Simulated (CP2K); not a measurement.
# CHCl2F (dichlorofluoromethane): B3LYP/6-31G(d) (spherical functions), part 2 of 2

CP2K 2026.2.

### Step 3. The triplet

job.inp reads:

```
&GLOBAL
   PROJECT job
   RUN_TYPE ENERGY
   PRINT_LEVEL MEDIUM
&END
&FORCE_EVAL
   METHOD QS
   &DFT
      BASIS_SET_FILE_NAME ./6_31gs.basis
      POTENTIAL_FILE_NAME POTENTIAL
      MULTIPLICITY 3
      UKS T
      &QS
         METHOD GAPW
         EPS_DEFAULT 1.0E-10
      &END
      &MGRID
         CUTOFF 280
         REL_CUTOFF 50
         NGRIDS 4
      &END
      &POISSON
         PERIODIC NONE
         POISSON_SOLVER MULTIPOLE
      &END
      &SCF
         SCF_GUESS ATOMIC
         EPS_SCF 1.0E-06
         MAX_SCF 50
         &OT
            MINIMIZER DIIS
            PRECONDITIONER FULL_ALL
         &END
         &OUTER_SCF
            EPS_SCF 1.0E-06
            MAX_SCF 8
         &END
      &END
      &XC
         &XC_FUNCTIONAL
            &HYB_GGA_XC_B3LYP
            &END
         &END
         &HF
            FRACTION 0.2
            &SCREENING
               EPS_SCHWARZ 1.0E-10
            &END
            &MEMORY
               MAX_MEMORY 1050
            &END
         &END
      &END
      &PRINT
         &MOMENTS
            PERIODIC F
            REFERENCE COM
            MAX_MOMENT 1
         &END
         &MO_CUBES
            NLUMO 1
            NHOMO -1
            WRITE_CUBE F
         &END
         &LOWDIN ON
         &END
         &HIRSHFELD OFF
         &END
      &END
   &END
   &SUBSYS
      &CELL
         ABC 9.6 9 9.4
         PERIODIC NONE
      &END
      &COORD
         SCALED T
         F    0.42079688   0.50252222   0.62752660
         C    0.48298438   0.49884444   0.49989894
         Cl   0.63439062   0.38926667   0.51013298
         Cl   0.36560938   0.42944444   0.37247340
         H    0.51300521   0.61073333   0.46870745
      &END
      &KIND F
         BASIS_SET 6-31Gs
         POTENTIAL ALL
         LEBEDEV_GRID 194
         RADIAL_GRID 100
      &END
      &KIND C
         BASIS_SET 6-31Gs
         POTENTIAL ALL
         LEBEDEV_GRID 194
         RADIAL_GRID 100
      &END
      &KIND Cl
         BASIS_SET 6-31Gs
         POTENTIAL ALL
         LEBEDEV_GRID 194
         RADIAL_GRID 100
      &END
      &KIND H
         BASIS_SET 6-31Gs
         POTENTIAL ALL
         LEBEDEV_GRID 194
         RADIAL_GRID 100
      &END
   &END
&END
```

Launch:

```sh
OMP_NUM_THREADS=1 cp2k.psmp -i job.inp -o job.out
```

The log of the run:

```text
CP2K| version string:                                       CP2K version 2026.2
 CP2K| Input file name                                                   job.inp

 GLOBAL| Basis set file name                                      ./6_31gs.basis
 GLOBAL| Potential file name                                           POTENTIAL
 GLOBAL| Coordinate file name                                      __STD_INPUT__
 GLOBAL| Method name                                                        CP2K
 GLOBAL| Project name                                                        job
 GLOBAL| Run type                                                         ENERGY
 GLOBAL| FFT library                                                       FFTW3
 GLOBAL| Diagonalization library                                       ScaLAPACK
 GLOBAL| Global print level                                               MEDIUM
 GLOBAL| Total number of message passing processes                             1
 GLOBAL| Number of threads for this process                                    1
 GLOBAL| CPU model name                          Intel(R) Xeon(R) Platinum 8488C

 CELL| Volume [angstrom^3]:                                           812.160000
 CELL| Vector a [angstrom]:       9.600     0.000     0.000   |a| =     9.600000
 CELL| Vector b [angstrom]:       0.000     9.000     0.000   |b| =     9.000000
 CELL| Vector c [angstrom]:       0.000     0.000     9.400   |c| =     9.400000
 CELL| Angle (b,c), alpha [degree]:                                    90.000000
 CELL| Angle (a,c), beta  [degree]:                                    90.000000
 CELL| Angle (a,b), gamma [degree]:                                    90.000000
 CELL| Numerically orthorhombic:                                             YES
 CELL| Periodicity                                                          NONE

 GENERATE|  Preliminary Number of Bonds generated:                             0
 GENERATE|  Achieved consistency in connectivity generation.

 PW_GRID| Information for grid number                                          1
 PW_GRID| Cutoff [a.u.]                                                     34.5
 PW_GRID| spherical cutoff:                                                   NO
 PW_GRID|   Bounds   1              0      49                Points:          50
 PW_GRID|   Bounds   2              0      49                Points:          50
 PW_GRID|   Bounds   3              0      49                Points:          50
 PW_GRID| Volume element (a.u.^3)  0.4385E-01     Volume (a.u.^3)      5480.7274
 PW_GRID| Grid span                                                    HALFSPACE

 DFT| Spin unrestricted (spin-polarized) Kohn-Sham calculation               UKS
 DFT| Multiplicity                                                             3
 DFT| Number of spin states                                                    2
 DFT| Charge                                                                   0
 DFT| Self-interaction correction (SIC)                                       NO
 DFT| Cutoffs: density                                              1.000000E-10
 DFT|          gradient                                             1.000000E-10
 DFT|          tau                                                  1.000000E-10
 DFT|          cutoff_smoothing_range                               0.000000E+00
 DFT| XC density smoothing                                                  NONE
 DFT| XC derivatives                                                          PW

 FUNCTIONAL| HYB_GGA_XC_B3LYP:
 FUNCTIONAL| {scale=1.000, spin-polarized}

[... 285 lines left out ...]
 Energy components [Hartree]           Total Energy ::          -99.032178648585
[... 2 lines left out ...]
                                   Potential Energy ::         -198.081610959483
[... 3 lines left out ...]
                                     Coulomb Energy ::           49.822561621274
[... 30 lines left out ...]
                                        Band Energy ::          -21.137719334773
[... 3 lines left out ...]
                                        Core Energy ::          -50.411633239496
[... 23 lines left out ...]
                  Iteration          Convergence                     Energy [au]
[... 10 lines left out ...]
                                     Kinetic Energy ::          459.037698925146
[... 3 lines left out ...]
                                          XC Energy ::          -26.660740270029
[... 29 lines left out ...]
 Energy components [Hartree]           Total Energy ::           -0.441349659850
[... 2 lines left out ...]
                                   Potential Energy ::           -0.895533712183
[... 3 lines left out ...]
                                     Coulomb Energy ::            0.298400860239
[... 50 lines left out ...]
  Decoupling Energy:                                               0.0018850776
[... 5 lines left out ...]
  Decoupling Energy:                                               0.0002858443
[... 5 lines left out ...]
  Decoupling Energy:                                               0.0001928006
[... 5 lines left out ...]
  Decoupling Energy:                                               0.0001072193
[... 5 lines left out ...]
  Decoupling Energy:                                               0.0001500368
[... 5 lines left out ...]
  Decoupling Energy:                                               0.0001977184
[... 5 lines left out ...]
  Decoupling Energy:                                               0.0002309264
[... 5 lines left out ...]
  Decoupling Energy:                                               0.0002046079
[... 5 lines left out ...]
  Decoupling Energy:                                               0.0002088919
[... 5 lines left out ...]
  Decoupling Energy:                                               0.0001878354
[... 5 lines left out ...]
  Decoupling Energy:                                               0.0001520127
[... 5 lines left out ...]
  Decoupling Energy:                                               0.0001290672
[... 5 lines left out ...]
  Decoupling Energy:                                               0.0001072188
[... 5 lines left out ...]
  Decoupling Energy:                                               0.0001009228
[... 5 lines left out ...]
  Decoupling Energy:                                               0.0000923586
[... 5 lines left out ...]
  Decoupling Energy:                                               0.0000909214
[... 5 lines left out ...]
  Decoupling Energy:                                               0.0000917299
[... 15 lines left out ...]
  Exchange-correlation energy:                                -10.52598766729556
[... 7 lines left out ...]
  outer SCF iter =    1 RMS gradient =   0.15E-03 energy =      -1058.6707756914
[... 16 lines left out ...]
  Decoupling Energy:                                               0.0000944095
[... 5 lines left out ...]
  Decoupling Energy:                                               0.0001014738
[... 5 lines left out ...]
  Decoupling Energy:                                               0.0001021190
[... 5 lines left out ...]
  Decoupling Energy:                                               0.0001015929
[... 6 lines left out ...]
  *** SCF run converged in    13 steps ***
[... 8 lines left out ...]
  Overlap energy of the core charge distribution:               0.00000098817663
  Self energy of the core charge distribution:               -532.77146305613724
  Core Hamiltonian energy:                                   -542.27059369109679
  Hartree energy:                                             124.34208731271120
  Exchange-correlation energy:                                -10.52638501312302
  Hartree-Fock Exchange energy:                               -14.13953158130872

  GAPW| Exc from hard and soft atomic rho1:                   -48.17733011057390
  GAPW| local Eh = 1 center integrals:                        -35.12954945415841

  Total energy:                                             -1058.67276460551034

  outer SCF iter =    2 RMS gradient =   0.73E-06 energy =      -1058.6727646055
  outer SCF loop converged in   2 iterations or   63 steps

  Integrated spin density:                                          1.9999981202
  Integrated absolute spin density:                                 2.0286219523
  Ideal and single determinant S**2 :                    2.000000       2.004571

 !-----------------------------------------------------------------------------!
                     Mulliken Population Analysis

 #  Atom  Element  Kind  Atomic population (alpha,beta) Net charge  Spin moment
       1     F        1         4.641900     4.633175    -0.275075     0.008725
       2     C        2         3.228899     2.822123    -0.051021     0.406776
       3     Cl       3         8.855243     8.070558     0.074199     0.784685
       4     Cl       3         8.854407     8.071266     0.074327     0.783141
       5     H        4         0.419551     0.402878     0.177571     0.016672
 # Total charge and spin       26.000000    24.000000    -0.000000     2.000000

 !-----------------------------------------------------------------------------!

 LOWDIN POPULATION ANALYSIS

 #  Atom  Element  Kind  Atomic population (alpha,beta) Net charge  Spin moment
       1     F        1         4.570121     4.551191    -0.121312     0.018930
       2     C        2         3.408160     2.918095    -0.326255     0.490066
       3     Cl       3         8.790312     8.046928     0.162760     0.743384
       4     Cl       3         8.789566     8.047670     0.162763     0.741896
       5     H        4         0.441840     0.436116     0.122044     0.005724
 # Total charge and spin       26.000000    24.000000    -0.000000     2.000000

 ELECTRIC/MAGNETIC MOMENTS
  Reference Point [Bohr]              8.77174700      7.46576632      8.57590011
  Charges
    Electronic=    -50.00000000    Core=    50.00000000    Total=    -0.00000000
  Dipoles are based on the traditional operator.
  Dipole moment [Debye]
    X=  0.3289320E+00 Y=  0.9960094E+00 Z= -0.3811231E+00  Total=      1.1160134

  Eigenvalues of the occupied subspace spin            1
 ---------------------------------------------
    -101.58004120   -101.57993104    -24.71315093    -10.30316987
      -9.51053003     -9.51042701     -7.27511268     -7.27501324
      -7.26848072     -7.26838568     -7.26139166     -7.26130107
      -1.24212960     -0.93175042     -0.87545801     -0.67522878
      -0.54763185     -0.53318908     -0.51817618     -0.41924398
      -0.40644599     -0.37928665     -0.37077871     -0.35348377
      -0.34711985     -0.08532232
 Fermi Energy [eV] :   -2.321738

  Eigenvalues of the occupied subspace spin            2
 ---------------------------------------------
    -101.57464331   -101.57454253    -24.71263532    -10.28851539
      -9.50527137     -9.50517918     -7.26343738     -7.26335631
      -7.26068155     -7.26060017     -7.25811840     -7.25803338
      -1.24007263     -0.89571304     -0.83988927     -0.65679834
      -0.53905565     -0.50441517     -0.49880774     -0.39234268
      -0.38768320     -0.34945087     -0.33976653     -0.32755638
 Fermi Energy [eV] :   -8.913262

  Using OT eigensolver for additional unoccupied orbitals spin            1
  Lowest Eigenvalues of the unoccupied subspace spin            1
 -----------------------------------------------------
 OT| Eigensolver reached convergence in 119 iterations
       0.03279509

  Using OT eigensolver for additional unoccupied orbitals spin            2
  Lowest Eigenvalues of the unoccupied subspace spin            2
 -----------------------------------------------------
 OT| Eigensolver reached convergence in 79 iterations
      -0.26067642

 HOMO - LUMO gap [eV] :    3.214138
 HOMO - LUMO gap [eV] :    1.819896

 ENERGY| Total FORCE_EVAL ( QS ) energy [hartree]          -1058.672764605510338

 MEMORY| Estimated peak process memory [MiB]                                 682

 -------------------------------------------------------------------------------
 ----                             MULTIGRID INFO                            ----
 -------------------------------------------------------------------------------
 count for grid        1:          13999          cutoff [a.u.]          140.00
 count for grid        2:           1116          cutoff [a.u.]           46.67
 count for grid        3:            308          cutoff [a.u.]           15.56
 count for grid        4:             20          cutoff [a.u.]            5.19
 total gridlevel count  :          15443

 -------------------------------------------------------------------------------
 -                                                                             -
 -                                T I M I N G                                  -
 -                                                                             -
 -------------------------------------------------------------------------------
 SUBROUTINE                       CALLS  ASD         SELF TIME        TOTAL TIME
                                MAXIMUM       AVERAGE  MAXIMUM  AVERAGE  MAXIMUM
 CP2K                                 1  1.0    0.012    0.012  141.814  141.814
 qs_energies                          1  2.0    0.000    0.000  141.563  141.563
 scf_env_do_scf                       1  3.0    0.000    0.000  140.665  140.665
 scf_env_do_scf_inner_loop           63  4.0    0.005    0.005  133.680  133.680
 qs_ks_update_qs_env                 65  5.0    0.001    0.001  130.856  130.856
 rebuild_ks_matrix                   63  6.0    0.000    0.000  130.851  130.851
 qs_ks_build_kohn_sham_matrix        63  7.0    0.013    0.013  130.850  130.850
 qs_vxc_create                       63  8.0    0.002    0.002   64.907   64.907
 xc_vxc_pw_create                    63  9.0    1.122    1.122   64.905   64.905
 calculate_vxc_atom                  63  8.0    2.703    2.703   47.235   47.235
 xc_rho_set_and_dset_create          63 10.0    1.025    1.025   46.785   46.785
 xc_functional_eval                 693 10.1    0.008    0.008   43.271   43.271
 libxc_lsd_eval                     693 11.1   43.249   43.249   43.262   43.262
 fft_wrap_pw1pw2                   2152 10.4    0.037    0.037   35.734   35.734
 gaVxcgb_GC                         315  9.0   35.372   35.372   35.372   35.372
 -------------------------------------------------------------------------------

 -------------------------------------------------------------------------------
```

It took 2.4 min on 1 thread of Intel Xeon Platinum 8488C (Sapphire Rapids), shared host; peak memory 0.66 GiB.

### Step 4. Results

This closing draws on all 2 parts.

Level: B3LYP/6-31G* (spherical functions).

```
                                        quantity           value
                           singlet: total energy  -1058.91316 Eh
                          singlet: dipole moment          1.36 D
                            singlet: HOMO energy        -8.72 eV
                            singlet: LUMO energy        -0.40 eV
                          singlet: HOMO–LUMO gap         8.32 eV
                           triplet: total energy  -1058.67276 Eh
                          triplet: dipole moment          1.12 D
     triplet: HOMO energy (highest over α and β)        -2.32 eV
                                   triplet: ⟨S²⟩           2.005
vertical energy of the triplet above the singlet        6.541 eV
```

**Reading.** At this shape the triplet lies 6.54 eV (151 kcal/mol) above the singlet. At B3LYP/6-31G*: Experiment gives 1.29 D for the dipole moment (NIST CCCBDB), so the computed value is 0.07 D (6 %) too high.
